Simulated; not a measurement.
# BH₃ (triplet): trial inputs and their diagnosis at scale of all distances = 1.484

2 inputs are run for BH₃ (triplet) as typed; the log has to tell whether the result can be used and what must change.

Program: an electronic-structure code, Gaussian basis. Level of theory: the settings change from run to run. These are calculated values, not measurements.

8 further runs of the same task are left out: 5 that didn't finish, 3 set aside as unsound or not needed.

**1. What is computed**

The geometry derives from a PBE0/def2-TZVP stationary point (not a proven minimum). All distances are scaled together.

4 atoms, charge 0, spin multiplicity 3.

Atoms are counted from 1 here; the program's logs count them from 0.

No contacts short enough for the rule that draws bonds.

**2. Input 1**

Input file in.yaml:

```yaml
crystal:
  periodic: [false, false, false]
  atoms:
    - {symbol: B, position_ang: [-0.170492, 0.000013, 0.132153]}
    - {symbol: H, position_ang: [0.462152, 0.800006, -1.471961]}
    - {symbol: H, position_ang: [0.904487, -0.000071, 1.526475]}
    - {symbol: H, position_ang: [0.462029, -0.800074, -1.471962]}
basis:
  gaussian: {orbitals: 6-31G}
magnetization: {spin_polarized: false, initial_magnetization: 2}
correlation: {active_space: {window: {electrons: 2, orbitals: 1}}}
```

Started as:

```
$ dft run in.yaml --threads 1 --pin off --events-out ev --progress --plain --max-ram 2393MiB
```

Standard output:

```text
Functional definition: HF
  name "HF"
  cite "Fock, Z. Phys. 61, 126 (1930) doi:10.1007/BF01340294"
  parent pbe
  exchange = exact_x
  correlation = 0
222 factors; integrals over basis functions are off by at most 3.3e-4 eV
mean field evaluation 1: about -708.7967 eV, gradient 6.3e0 eV
mean field evaluation 2: about -708.7980 eV, gradient 6.3e0 eV
mean field evaluation 4: about -709.3805 eV, gradient 1.7e0 eV
mean field evaluation 8: about -709.5480 eV, gradient 7.2e-3 eV
mean field evaluation 16: about -709.4838 eV, gradient 7.4e-1 eV
mean field -709.54805151 eV, -26.0754099441 hartree, gradient 2.2e-6 eV, S^2 2.000000; 2 other end points of the search recorded, 0 dependent functions left out
reference -709.54805151 eV, -26.0754099441 hartree; 5, 3 occupied and 10, 12 virtual orbitals, 222 factors
Error: 2 electrons in 1 orbitals form no window around the highest filled level of the reference
```

Wall time 0.06 s (1 thread of Arm Neoverse V2, shared host).

Diagnosis: The run stopped with an error. The active window can't be built from these electrons and orbitals. Cure: choose counts that fit the spin, the electrons and the basis.

**3. Input 2**

Input file in.yaml:

```yaml
crystal:
  periodic: [false, false, false]
  atoms:
    - {symbol: B, position_ang: [-0.170492, 0.000013, 0.132153]}
    - {symbol: H, position_ang: [0.462152, 0.800006, -1.471961]}
    - {symbol: H, position_ang: [0.904487, -0.000071, 1.526475]}
    - {symbol: H, position_ang: [0.462029, -0.800074, -1.471962]}
basis:
  gaussian: {orbitals: cc-pVDZ}
magnetization: {spin_polarized: false, initial_magnetization: 2}
correlation: {method: mp2, electrons: all}
multiplicity: 3
output: {forces: true}
```

Launched as before.

Standard output:

```text
Error: YAML parse error: error: line 12 column 1: unknown field `multiplicity`, expected one of crystal, accuracy, basis, kpoints, hamiltonian, magnetization, projection, total_charge, correlation, batch, efield, external_charges, scf, relax, neb, saddle, md, ramp, phonons, dielectric, real_time, elastic, magnetic_configurations, gw, evaluate, workflow, output, checkpoint, execution
  --> <input>:12:1
   |
10 | magnetization: {spin_polarized: false, initial_magnetization: 2}
11 | correlation: {method: mp2, electrons: all}
12 | multiplicity: 3
   | ^ unknown field `multiplicity`, expected one of crystal, accuracy, basis, kpoints, hamiltonian, magnetization, projection, total_charge, correlation, batch, efield, external_charges, scf, relax, neb, saddle, md, ramp, phonons, dielectric, real_time, elastic, magnetic_configurations, gw, evaluate, workflow, output, checkpoint, execution
13 | output: {forces: true}
   |
```

Run time: 0.03 s. Hardware: 1 thread of Arm Neoverse V2, shared host.

**Diagnosis.** The run was refused. The input holds a key that the program doesn't read here. To mend it, remove it or spell it as the reference does.

**4. How the runs ended**

```tsv
input	level	ended	cause	time
1	CASSCF(2,1)/6-31G	stopped by an error	the active window can't be built from these electrons and orbitals	0.06 s
2	MP2 on ROHF/cc-pVDZ	refused	the input holds a key that the program doesn't read here	0.03 s
```

1 stopped by an error, 1 refused.
